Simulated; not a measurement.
With DFT-PBE with PAW potentials, Ge in the diamond structure (Fd-3m) relaxes to a = 5.762 Å. Ge has 4 nearest neighbours from 2.49 Å (tetrahedral).

Electronic character: no gap, with almost no states at the Fermi level (zero-gap or semimetallic). Gap from PBE with spin–orbit coupling: none (metallic).

An equation-of-state fit gives a bulk modulus of 58.5 GPa.

Measured, for comparison: gap (eV) 0.79 [static lattice; as given in Anna Miglio, Véronique Brousseau-Couture, Emile Godbout et al., npj Computational Materials (2020), arXiv:2011.12765] against 0.00 (0.00 with spin–orbit coupling); a (Å) 5.644 [static lattice; 0 K; as given in Daniel Mejia-Rodriguez, S. B. Trickey, Physical review. B. (2018), arXiv:1807.09216] against 5.762; B₀ (GPa) 77.3 [static lattice; 0 K; as given in arXiv:2110.11888] against 58.5. The calculation is for a static lattice.

The cell was relaxed with PBE under the symmetry of its start. Scalar-relativistic: spin–orbit coupling is off unless named, which matters more the heavier the elements.

Potentials: the earlier of the program's two PAW sets.
